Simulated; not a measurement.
# AlPH (doublet): the correlation ladder at a displaced geometry (v1), cc-pVDZ, part 2 of 2

Gaussian basis; cc-pVDZ, core rule «outside noble gas», up to 10 orbitals frozen. The steps go on from the part before.

## (8) CCSDT(Q) on UHF

Contents of in.yaml:

```yaml
crystal:
  periodic: [false, false, false]
  atoms:
    - {symbol: Al, position_ang: [-0.015433, -0.009008, 0.209240]}
    - {symbol: P, position_ang: [-0.016266, -0.025151, -1.946113]}
    - {symbol: H, position_ang: [0.031698, 0.034159, 1.736873]}
basis:
  gaussian: {orbitals: cc-pVDZ}
magnetization: {spin_polarized: true, initial_magnetization: 1}
correlation: {method: ccsdt_q, electrons: outside_noble_gas}
```

Started as:

```bash
> dft run in.yaml --threads 1 --pin off --events-out ev --progress --plain --max-ram 2393MiB
```

The log of the run:

```text
Functional definition: HF
  name "HF"
  cite "Fock, Z. Phys. 61, 126 (1930) doi:10.1007/BF01340294"
  parent pbe
  exchange = exact_x
  correlation = 0
749 factors; integrals over basis functions are off by at most 1.4e-7 eV
mean field evaluation 1: about -15868.2254 eV, gradient 9.2e0 eV
mean field evaluation 2: about -15868.2273 eV, gradient 9.2e0 eV
mean field evaluation 4: about -15869.1779 eV, gradient 1.2e0 eV
mean field evaluation 8: about -15869.2142 eV, gradient 6.0e-2 eV
mean field evaluation 16: about -15869.2131 eV, gradient 3.5e-1 eV
mean field evaluation 32: about -15869.2147 eV, gradient 1.9e-4 eV
mean field evaluation 64: about -15869.2144 eV, gradient 2.7e-4 eV
mean field evaluation 96: about -15869.2144 eV, gradient 1.1e-1 eV
mean field evaluation 128: about -15869.2145 eV, gradient 2.3e-3 eV
mean field evaluation 160: about -15869.2150 eV, gradient 1.8e-2 eV
mean field evaluation 192: about -15869.2112 eV, gradient 1.2e-1 eV
mean field evaluation 224: about -15866.1864 eV, gradient 5.6e-1 eV
mean field evaluation 256: about -15867.2505 eV, gradient 5.8e-3 eV
mean field evaluation 288: about -15865.3434 eV, gradient 2.2e-2 eV
mean field evaluation 320: about -15865.6288 eV, gradient 1.2e-2 eV
mean field evaluation 352: about -15866.1849 eV, gradient 2.4e-1 eV
mean field evaluation 384: about -15864.9039 eV, gradient 1.5e-1 eV
mean field evaluation 416: about -15865.3833 eV, gradient 1.3e-1 eV
mean field evaluation 448: about -15869.2147 eV, gradient 5.8e-3 eV
mean field evaluation 480: about -15867.0501 eV, gradient 4.7e-2 eV
mean field evaluation 512: about -15868.4088 eV, gradient 2.9e0 eV
mean field evaluation 544: about -15866.2290 eV, gradient 2.6e-2 eV
mean field evaluation 576: about -15869.2135 eV, gradient 7.0e-2 eV
mean field evaluation 608: about -15866.2183 eV, gradient 1.4e-1 eV
mean field evaluation 640: about -15867.2505 eV, gradient 5.0e-4 eV
mean field evaluation 672: about -15865.3890 eV, gradient 1.1e-1 eV
mean field evaluation 704: about -15866.4507 eV, gradient 3.6e-2 eV
mean field evaluation 736: about -15866.1852 eV, gradient 7.9e-2 eV
mean field evaluation 768: about -15865.8982 eV, gradient 3.5e-1 eV
mean field evaluation 800: about -15867.0707 eV, gradient 2.1e-2 eV
mean field evaluation 832: about -15869.2139 eV, gradient 3.8e-2 eV
mean field evaluation 864: about -15869.1475 eV, gradient 1.0e0 eV
mean field evaluation 896: about -15869.2147 eV, gradient 1.4e-3 eV
mean field evaluation 928: about -15866.1845 eV, gradient 1.5e-3 eV
mean field evaluation 960: about -15865.6615 eV, gradient 1.2e0 eV
mean field evaluation 992: about -15865.3792 eV, gradient 3.9e-1 eV
mean field evaluation 1024: about -15865.8997 eV, gradient 1.2e-3 eV
mean field evaluation 1056: about -15864.9538 eV, gradient 1.2e-1 eV
mean field evaluation 1088: about -15866.4511 eV, gradient 1.4e-4 eV
mean field evaluation 1120: about -15865.5310 eV, gradient 4.8e-1 eV
mean field evaluation 1152: about -15866.4081 eV, gradient 3.7e-1 eV
mean field evaluation 1184: about -15865.3921 eV, gradient 9.0e-1 eV
mean field evaluation 1216: about -15865.7264 eV, gradient 2.3e-2 eV
mean field -15869.21468538 eV, -583.1828831477 hartree, gradient 9.8e-12 eV, S^2 0.812567; 23 other end points of the search recorded, 0 dependent functions left out
determinant -15869.21468538 eV, -583.1828831477 hartree, with singles and doubles -15874.06787119 eV, -583.3612344365 hartree
determinant -15869.21435655 eV, -583.1828710635 hartree, with singles and doubles -15874.06782275 eV, -583.3612326563 hartree
determinant -15867.25046731 eV, -583.1106994651 hartree, with singles and doubles -15872.29242418 eV, -583.2959879625 hartree
determinant -15867.07367804 eV, -583.1042025790 hartree, with singles and doubles -15871.27484426 eV, -583.2585925901 hartree
determinant -15867.04968589 eV, -583.1033208839 hartree, with singles and doubles -15871.25861035 eV, -583.2579960047 hartree
determinant -15866.45111144 eV, -583.0813236785 hartree, with singles and doubles -15870.88695593 eV, -583.2443379570 hartree
determinant -15866.22927362 eV, -583.0731712889 hartree, with singles and doubles -15870.67499555 eV, -583.2365485565 hartree
determinant -15866.18445418 eV, -583.0715242049 hartree, with singles and doubles -15870.62551539 eV, -583.2347301941 hartree
determinant -15865.89971211 eV, -583.0610601269 hartree, with singles and doubles -15871.02197438 eV, -583.2492997933 hartree
determinant -15865.89138075 eV, -583.0607539552 hartree, with singles and doubles -15871.01387545 eV, -583.2490021633 hartree
determinant -15865.72985393 eV, -583.0548179539 hartree, with singles and doubles -15870.14798948 eV, -583.2171814406 hartree
determinant -15869.21468538 eV, -583.1828831477 hartree, with singles and doubles -15874.07034339 eV, -583.3613252883 hartree
determinant -15869.21435655 eV, -583.1828710635 hartree, with singles and doubles -15874.07023330 eV, -583.3613212425 hartree
10 core orbitals not correlated: weight in the atoms' cores, before any rotation towards them, 1.000 or more for the frozen orbitals, at most 0.000 for the correlated occupied ones
reference -15869.21468538 eV, -583.1828831477 hartree; 5, 4 occupied and 26, 27 virtual orbitals, 749 factors
second order -4.04097982 eV of doubles, -0.00000000 eV of singles
cycle   1  -4.56641258 eV  change   -5.3e-1 eV  update   9.5e-2
cycle   2  -4.87557970 eV  change   -3.1e-1 eV  update   4.9e-2
cycle   3  -5.10247644 eV  change   -2.3e-1 eV  update   3.4e-2
cycle   4  -5.08895153 eV  change    1.4e-2 eV  update   1.4e-2
cycle   5  -5.10160161 eV  change   -1.3e-2 eV  update   9.1e-3
cycle   6  -5.10582231 eV  change   -4.2e-3 eV  update   5.2e-3
cycle   7  -5.10469680 eV  change    1.1e-3 eV  update   3.1e-3
cycle   8  -5.10615268 eV  change   -1.5e-3 eV  update   1.7e-3
cycle   9  -5.10680634 eV  change   -6.5e-4 eV  update   9.8e-4
cycle  10  -5.10616641 eV  change    6.4e-4 eV  update   6.4e-4
cycle  11  -5.10685851 eV  change   -6.9e-4 eV  update   4.0e-4
cycle  12  -5.10702301 eV  change   -1.6e-4 eV  update   1.6e-4
cycle  13  -5.10709310 eV  change   -7.0e-5 eV  update   7.8e-5
cycle  14  -5.10710469 eV  change   -1.2e-5 eV  update   3.7e-5
cycle  15  -5.10708651 eV  change    1.8e-5 eV  update   1.6e-5
cycle  16  -5.10709104 eV  change   -4.5e-6 eV  update   8.4e-6
cycle  17  -5.10709582 eV  change   -4.8e-6 eV  update   5.1e-6
cycle  18  -5.10709631 eV  change   -4.9e-7 eV  update   3.0e-6
cycle  19  -5.10709740 eV  change   -1.1e-6 eV  update   1.8e-6
cycle  20  -5.10709717 eV  change    2.3e-7 eV  update   1.1e-6
cycle  21  -5.10709656 eV  change    6.1e-7 eV  update   6.7e-7
perturbative correction -0.01917117 eV, -0.0007045276 hartree
Total energy: -15874.34095311 eV, -583.3712700120 hartree
```

Wall time 59 s (1 thread of Intel Xeon at 2.50GHz, shared host).

From the report: ⟨S²⟩ of the determinant 0.813 (pure doublet: 0.75); correlation -5.1263 eV; T1 0.036; largest double amplitude 0.11.

## (9) CASSCF and MRCISD+Q, 9 electrons in 9 orbitals

Contents of in.yaml:

```yaml
crystal:
  periodic: [false, false, false]
  atoms:
    - {symbol: Al, position_ang: [-0.015433, -0.009008, 0.209240]}
    - {symbol: P, position_ang: [-0.016266, -0.025151, -1.946113]}
    - {symbol: H, position_ang: [0.031698, 0.034159, 1.736873]}
basis:
  gaussian: {orbitals: cc-pVDZ}
magnetization: {spin_polarized: false, initial_magnetization: 1}
correlation: {method: fic_mrcisd_q, electrons: outside_noble_gas, active_space: {window: {electrons: 9, orbitals: 9}, shells: [{species: Al, l: s, shell: 3}, {species: Al, l: p, shell: 3}, {species: H, l: s, shell: 1}, {species: P, l: s, shell: 3}, {species: P, l: p, shell: 3}]}}
```

Launched as before.

The log of the run:

```text
Functional definition: HF
  name "HF"
  cite "Fock, Z. Phys. 61, 126 (1930) doi:10.1007/BF01340294"
  parent pbe
  exchange = exact_x
  correlation = 0
749 factors; integrals over basis functions are off by at most 1.4e-7 eV
mean field evaluation 1: about -15868.2485 eV, gradient 1.2e1 eV
mean field evaluation 2: about -15868.2504 eV, gradient 1.2e1 eV
mean field evaluation 4: about -15869.0897 eV, gradient 1.7e0 eV
mean field evaluation 8: about -15869.1199 eV, gradient 2.3e-3 eV
mean field evaluation 16: about -15869.1200 eV, gradient 2.2e-6 eV
mean field evaluation 32: about -15869.1178 eV, gradient 5.0e-1 eV
mean field evaluation 64: about -15869.1158 eV, gradient 8.8e-1 eV
mean field -15869.11995126 eV, -583.1794017329 hartree, gradient 2.4e-6 eV, S^2 0.750000; 6 other end points of the search recorded, 0 dependent functions left out
reference -15869.11995126 eV, -583.1794017329 hartree; 15, 14 occupied and 26, 27 virtual orbitals, 749 factors
state -15871.08298348 eV, -583.2515418366 hartree
contracted CI cycle   1: correlation 0.00000000 eV, 0.0000000000 hartree, residual 1.20e1 eV
contracted CI cycle   2: correlation -2.86924624 eV, -0.1054428544 hartree, residual 2.68e0 eV
contracted CI cycle   3: correlation -3.01308301 eV, -0.1107287583 hartree, residual 6.14e-1 eV
contracted CI cycle   4: correlation -3.02129066 eV, -0.1110303839 hartree, residual 1.66e-1 eV
contracted CI cycle   5: correlation -3.02186850 eV, -0.1110516189 hartree, residual 4.16e-2 eV
contracted CI cycle   6: correlation -3.02190523 eV, -0.1110529689 hartree, residual 1.14e-2 eV
contracted CI cycle   7: correlation -3.02190785 eV, -0.1110530651 hartree, residual 3.21e-3 eV
contracted CI cycle   8: correlation -3.02190805 eV, -0.1110530726 hartree, residual 9.21e-4 eV
state -15871.08298348 eV, -583.2515418366 hartree; corrected -15874.32460733 eV, -583.3706693155 hartree
Total energy: -15874.32460733 eV, -583.3706693155 hartree
Checks for a lower state left out: starts, orbital_swaps
```

It took 19 s on 1 thread of Intel Xeon at 2.50GHz, shared host; peak memory 0.35 GiB.

From the report: 7,840 determinants; active occupations 1.99, 1.98, 1.95, 1.94, 0.99, 0.06, 0.05, 0.03, 0.02.

## (10) CASSCF and NEVPT4(SD), 9 electrons in 9 orbitals

Contents of in.yaml:

```yaml
crystal:
  periodic: [false, false, false]
  atoms:
    - {symbol: Al, position_ang: [-0.015433, -0.009008, 0.209240]}
    - {symbol: P, position_ang: [-0.016266, -0.025151, -1.946113]}
    - {symbol: H, position_ang: [0.031698, 0.034159, 1.736873]}
basis:
  gaussian: {orbitals: cc-pVDZ}
magnetization: {spin_polarized: false, initial_magnetization: 1}
correlation: {method: fic_nevpt4_sd, electrons: outside_noble_gas, active_space: {window: {electrons: 9, orbitals: 9}, shells: [{species: Al, l: s, shell: 3}, {species: Al, l: p, shell: 3}, {species: H, l: s, shell: 1}, {species: P, l: s, shell: 3}, {species: P, l: p, shell: 3}]}}
```

Same command.

The log of the run:

```text
Functional definition: HF
  name "HF"
  cite "Fock, Z. Phys. 61, 126 (1930) doi:10.1007/BF01340294"
  parent pbe
  exchange = exact_x
  correlation = 0
749 factors; integrals over basis functions are off by at most 1.4e-7 eV
mean field evaluation 1: about -15868.2485 eV, gradient 1.2e1 eV
mean field evaluation 2: about -15868.2504 eV, gradient 1.2e1 eV
mean field evaluation 4: about -15869.0897 eV, gradient 1.7e0 eV
mean field evaluation 8: about -15869.1199 eV, gradient 2.3e-3 eV
mean field evaluation 16: about -15869.1200 eV, gradient 2.2e-6 eV
mean field evaluation 32: about -15869.1178 eV, gradient 5.0e-1 eV
mean field evaluation 64: about -15869.1158 eV, gradient 8.8e-1 eV
mean field -15869.11995126 eV, -583.1794017329 hartree, gradient 2.4e-6 eV, S^2 0.750000; 6 other end points of the search recorded, 0 dependent functions left out
reference -15869.11995126 eV, -583.1794017329 hartree; 15, 14 occupied and 26, 27 virtual orbitals, 749 factors
state -15871.08298348 eV, -583.2515418366 hartree
state -15871.08298348 eV, -583.2515418366 hartree; corrected -15874.22024129 eV, -583.3668339344 hartree
Total energy: -15874.22024129 eV, -583.3668339344 hartree
Checks for a lower state left out: starts, orbital_swaps
```

It took 20 s on 1 thread of Intel Xeon at 2.50GHz, shared host; peak memory 0.35 GiB.

From the report: 7,840 determinants; active occupations 1.99, 1.98, 1.95, 1.94, 0.99, 0.06, 0.05, 0.03, 0.02.

## (11) CASSCF and NEVPT2, 9 electrons in 9 orbitals

Contents of in.yaml:

```yaml
crystal:
  periodic: [false, false, false]
  atoms:
    - {symbol: Al, position_ang: [-0.015433, -0.009008, 0.209240]}
    - {symbol: P, position_ang: [-0.016266, -0.025151, -1.946113]}
    - {symbol: H, position_ang: [0.031698, 0.034159, 1.736873]}
basis:
  gaussian: {orbitals: cc-pVDZ}
magnetization: {spin_polarized: false, initial_magnetization: 1}
correlation: {method: sc_nevpt2, electrons: outside_noble_gas, active_space: {window: {electrons: 9, orbitals: 9}, shells: [{species: Al, l: s, shell: 3}, {species: Al, l: p, shell: 3}, {species: H, l: s, shell: 1}, {species: P, l: s, shell: 3}, {species: P, l: p, shell: 3}]}}
```

The command is unchanged.

The log of the run:

```text
Functional definition: HF
  name "HF"
  cite "Fock, Z. Phys. 61, 126 (1930) doi:10.1007/BF01340294"
  parent pbe
  exchange = exact_x
  correlation = 0
749 factors; integrals over basis functions are off by at most 1.4e-7 eV
mean field evaluation 1: about -15868.2485 eV, gradient 1.2e1 eV
mean field evaluation 2: about -15868.2504 eV, gradient 1.2e1 eV
mean field evaluation 4: about -15869.0897 eV, gradient 1.7e0 eV
mean field evaluation 8: about -15869.1199 eV, gradient 2.3e-3 eV
mean field evaluation 16: about -15869.1200 eV, gradient 2.2e-6 eV
mean field evaluation 32: about -15869.1178 eV, gradient 5.0e-1 eV
mean field evaluation 64: about -15869.1158 eV, gradient 8.8e-1 eV
mean field -15869.11995126 eV, -583.1794017329 hartree, gradient 2.4e-6 eV, S^2 0.750000; 6 other end points of the search recorded, 0 dependent functions left out
reference -15869.11995126 eV, -583.1794017329 hartree; 15, 14 occupied and 26, 27 virtual orbitals, 749 factors
state -15871.08298348 eV, -583.2515418366 hartree
state -15871.08298348 eV, -583.2515418366 hartree; corrected -15873.49618040 eV, -583.3402251874 hartree
Total energy: -15873.49618040 eV, -583.3402251874 hartree
Checks for a lower state left out: starts, orbital_swaps
```

It took 15 s on 1 thread of Intel Xeon at 2.50GHz, shared host.

From the report: 7,840 determinants; active occupations 1.99, 1.98, 1.95, 1.94, 0.99, 0.06, 0.05, 0.03, 0.02.

## (12) Natural occupations

Natural occupations of the CASSCF valence state about the gap (report; correlated orbitals 1 to 9): 1.988, 1.976, 1.947, 1.944, 0.994, 0.061, 0.047, 0.028, 0.016. The count of effectively unpaired electrons, Σ n²(2 − n)², is 1.05; a single determinant of this spin has 1.

## (13) The ladder

The yardstick is UCCSDT(Q), where the cluster series has nearly closed. Rows without a time come out of other runs: HF, MP2 and CCSD of CCSD(T), CCSDT of CCSDT(Q), CASSCF and MRCISD of the multireference runs.

Differences are taken before rounding.

| method | energy from the lowest RHF (meV) | from UCCSDT(Q) (meV) | time |
| --- | --- | --- | --- |
| RHF | 0.0 | +5221.0 |  |
| UHF | -94.7 | +5126.3 |  |
| RMP2 | -4176.1 | +1044.9 |  |
| UMP2 | -4135.7 | +1085.4 |  |
| CISD | -4577.9 | +643.2 | 11 s |
| RCCSD | -4945.0 | +276.0 |  |
| UCCSD | -4950.4 | +270.7 |  |
| RCCSD(T) | -5161.0 | +60.1 | 21 s |
| UCCSD(T) | -5158.1 | +63.0 | 30 s |
| BCCD(T) | -5157.4 | +63.7 | 22 s |
| RCCSDT | -5201.2 | +19.8 |  |
| UCCSDT | -5201.9 | +19.2 |  |
| RCCSDT(Q) | -5217.5 | +3.5 | 50 s |
| UCCSDT(Q) | -5221.0 | 0 | 59 s |
| CASSCF valence | -1963.1 | +3258.0 |  |
| NEVPT2 valence | -4376.3 | +844.8 | 15 s |
| NEVPT4(SD) valence | -5100.3 | +120.7 | 20 s |
| MRCISD valence | -4985.0 | +236.1 |  |
| MRCISD+Q valence | -5204.7 | +16.3 | 19 s |

Among the levels timed on like hardware and quicker than the yardstick, those that no quicker one beats, quickest first: CISD (11 s, +643.2 meV); MRCISD+Q valence (19 s, +16.3 meV); RCCSDT(Q) (50 s, +3.5 meV).

## (14) Results

This closing draws on all 2 parts.

| quantity | value |
| --- | --- |
| UCCSDT(Q) below the RHF energy | -5.2210 eV |
| RMP2 from UCCSDT(Q) | +1044.9 meV |
| UMP2 from UCCSDT(Q) | +1085.4 meV |
| RCCSD from UCCSDT(Q) | +276.0 meV |
| RCCSD(T) from UCCSDT(Q) | +60.1 meV |
| UCCSD(T) from UCCSDT(Q) | +63.0 meV |
| RCCSDT(Q) from UCCSDT(Q) | +3.5 meV |
| NEVPT2 valence from UCCSDT(Q) | +844.8 meV |
| NEVPT4(SD) valence from UCCSDT(Q) | +120.7 meV |
| MRCISD+Q valence from UCCSDT(Q) | +16.3 meV |
| levels within 1 kcal/mol (43 meV) | RCCSDT, UCCSDT, RCCSDT(Q), MRCISD+Q valence |
| T1 diagnostic | 0.029 |
| effectively unpaired electrons | 1.05 |

In words: RCCSD(T) misses by +60.1 meV, 1.2 % of the correlation energy. One determinant dominates. Of the multireference levels listed MRCISD+Q valence comes nearest in total energy (+16.3 meV), which doesn't show that its space is the better one. These misses are within one basis, not against nature; the frozen cores of restricted and unrestricted runs differ, which can shift their rows.

For cost: RCCSDT(Q) gets within 3.5 meV in 50 s, where UCCSDT(Q) took 59 s; the quickest level in the cost chart, CISD, takes 11 s and misses by 643.2 meV.
